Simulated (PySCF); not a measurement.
**BF (SMILES [B]F): PBE/def2-TZVPPD**

What is the energy change on altering one bond length of BF at PBE/def2-TZVPPD? Input form: a Python script.

The results are computed with PySCF 2.14.0.

5 further runs of the same task are left out: 5 set aside as unsound or not needed.

## 1. The molecule

The species is BF (2 atoms), meant as a singlet with charge 0. SMILES: `[B]F`. The coordinates come from a GFN2-xTB relaxation.

Bond lengths: B1–F2 1.244 Å.

## 2. The energy at PBE/def2-TZVPPD

calc.py reads:

```python
from pyscf import gto, dft

system = gto.Mole()
system.atom = '''
B      0.000000     0.000000     0.000000
F      0.000000     0.000000     2.351556
'''
system.spin = 0
system.max_memory = 1860
system.verbose = 3
system.charge = 0
system.basis = 'def2-tzvppd'
system.unit = 'bohr'
system.build()

ks = dft.RKS(system, xc='pbe')
ks.conv_tol = 1e-10
ks.grids.level = 5
ks.kernel()
if not ks.converged:
    ks = ks.newton().run(ks.mo_coeff, ks.mo_occ)

e_final = ks.e_tot
print(f'total energy: {e_final:.8f} hartree')
```

Launch:

```console
$ OMP_NUM_THREADS=1 python calc.py
```

What it wrote:

```text
converged SCF energy = -124.576412964423
total energy: -124.57641296 hartree
```

Wall time 3.9 s (1 thread of Arm Neoverse V2, shared host); peak memory 0.35 GiB.

## 3. The distorted shape at the same level

run.py reads:

```python
from pyscf import gto, dft

system = gto.M(
    atom='''
B    0.000000   0.000000  -0.186610
F    0.000000   0.000000   1.244390
''',
    spin=0,
    max_memory=1860,
    verbose=4,
    basis='def2-tzvppd',
    charge=0,
)

mf = dft.RKS(system)
mf.xc = 'pbe'
mf.grids.level = 5
mf.conv_tol = 1e-10
mf.kernel()
if not mf.converged:
    mf = mf.newton().run(mf.mo_coeff, mf.mo_occ)

energy = mf.e_tot
print(f'total energy: {energy:.8f} hartree')
```

Launch:

```console
$ OMP_NUM_THREADS=1 python run.py
```

What it wrote:

```text
PySCF version 2.14.0

[INPUT] num. atoms = 2
[INPUT] num. electrons = 14
[INPUT] charge = 0
[INPUT] spin (= nelec alpha-beta = 2S) = 0
[INPUT] symmetry False subgroup None
[INPUT] Mole.unit = angstrom
[INPUT] Symbol           X                Y                Z      unit          X                Y                Z       unit  Magmom
[INPUT]  1 B      0.000000000000   0.000000000000  -0.186610000000 AA    0.000000000000   0.000000000000  -0.352641792105 Bohr   0.0
[INPUT]  2 F      0.000000000000   0.000000000000   1.244390000000 AA    0.000000000000   0.000000000000   2.351556292148 Bohr   0.0

nuclear repulsion = 16.6407927962264
number of shells = 27
number of NR pGTOs = 107
number of NR cGTOs = 77
basis = def2-tzvppd
ecp = {}

******** <class 'pyscf.dft.rks.RKS'> ********
method = RKS
initial guess = minao
damping factor = 0
level_shift factor = 0
DIIS = <class 'pyscf.scf.diis.CDIIS'>
diis_start_cycle = 1
diis_space = 8
diis_damp = 0
SCF conv_tol = 1e-10
SCF conv_tol_grad = None
SCF max_cycles = 50
direct_scf = True
direct_scf_tol = 1e-13
XC library pyscf.dft.libxc version 7.0.0
    S. Lehtola, C. Steigemann, M. J.T. Oliveira, and M. A.L. Marques.,  SoftwareX 7, 1–5 (2018)
XC functionals = pbe
    J. P. Perdew, K. Burke, and M. Ernzerhof.,  Phys. Rev. Lett. 77, 3865 (1996)
    J. P. Perdew, K. Burke, and M. Ernzerhof.,  Phys. Rev. Lett. 78, 1396 (1997)
    J. P. Perdew, K. Burke, and M. Ernzerhof.,  Phys. Rev. Lett. 77, 3865 (1996)
    J. P. Perdew, K. Burke, and M. Ernzerhof.,  Phys. Rev. Lett. 78, 1396 (1997)
radial grids:
    Treutler-Ahlrichs [JCP 102, 346 (1995); DOI:10.1063/1.469408] (M4) radial grids

becke partition: Becke, JCP 88, 2547 (1988); DOI:10.1063/1.454033
pruning grids: <function nwchem_prune>
grids dens level: 5
symmetrized grids: False
atomic radii adjust function: <function treutler_atomic_radii_adjust>
small_rho_cutoff = 0
Set gradient conv threshold to 1e-05
Initial guess from minao.
tot grids = 87040
init E= -124.538351967976
  HOMO = -0.257465379553814  LUMO = -0.0872631812766428  gap/eV = 4.63144
cycle= 1 E= -124.523167446607  delta_E= 0.0152  |g|= 0.481  |ddm|= 0.886
  HOMO = -0.275106367630656  LUMO = -0.107505335692291  gap/eV = 4.56066
cycle= 2 E= -124.050195147916  delta_E= 0.473  |g|= 1.75  |ddm|= 0.832
  HOMO = -0.264057452095312  LUMO = -0.105410153036182  gap/eV = 4.31701
cycle= 3 E= -124.562489738042  delta_E= -0.512  |g|= 0.0341  |ddm|= 0.653
  HOMO = -0.270707824924983  LUMO = -0.106871478182864  gap/eV = 4.45821
cycle= 4 E= -124.562687547666  delta_E= -0.000198  |g|= 0.031  |ddm|= 0.0588
  HOMO = -0.268048187560119  LUMO = -0.105506788971432  gap/eV = 4.42298
cycle= 5 E= -124.562892970215  delta_E= -0.000205  |g|= 0.00506  |ddm|= 0.0165
  HOMO = -0.26794342577638  LUMO = -0.105415560733802  gap/eV = 4.42261
cycle= 6 E= -124.562897757874  delta_E= -4.79e-06  |g|= 0.000165  |ddm|= 0.00236
  HOMO = -0.267991683750882  LUMO = -0.105440375876725  gap/eV = 4.42325
cycle= 7 E= -124.562897765264  delta_E= -7.39e-09  |g|= 3.1e-05  |ddm|= 0.000233
  HOMO = -0.26797879655885  LUMO = -0.10542924318309  gap/eV = 4.42320
cycle= 8 E= -124.562897765596  delta_E= -3.32e-10  |g|= 6.1e-06  |ddm|= 4.35e-05
  HOMO = -0.267979927486252  LUMO = -0.105430546695683  gap/eV = 4.42319
cycle= 9 E= -124.562897765603  delta_E= -7.84e-12  |g|= 3.3e-07  |ddm|= 5.14e-06
  HOMO = -0.267979855503931  LUMO = -0.105430476813252  gap/eV = 4.42319
Extra cycle  E= -124.562897765603  delta_E= 2.56e-13  |g|= 7.52e-07  |ddm|= 7.88e-07
converged SCF energy = -124.562897765603
total energy: -124.56289777 hartree
```

It took 4.2 s on 1 thread of Arm Neoverse V2, shared host; peak memory 0.35 GiB.

## 4. Outcome

At PBE/def2-TZVPPD:

| quantity | value |
| --- | --- |
| first shape: total energy | -124.57641 Eh |
| first shape: dipole moment | 1.16 D |
| first shape: HOMO energy | -6.72 eV |
| first shape: LUMO energy | -2.04 eV |
| first shape: HOMO–LUMO gap | 4.69 eV |
| distorted shape: total energy | -124.56290 Eh |
| distorted shape: dipole moment | 0.19 D |
| distorted shape: HOMO energy | -7.29 eV |
| distorted shape: LUMO energy | -2.87 eV |
| distorted shape: HOMO–LUMO gap | 4.42 eV |
| energy change with the B1–F2 bond stretched from 1.244 to 1.431 Å | 0.368 eV |

With the B1–F2 bond stretched from 1.244 to 1.431 Å the energy rises by 0.37 eV (35.5 kJ/mol). The first shape isn't relaxed at this level, so the change isn't measured from a minimum.
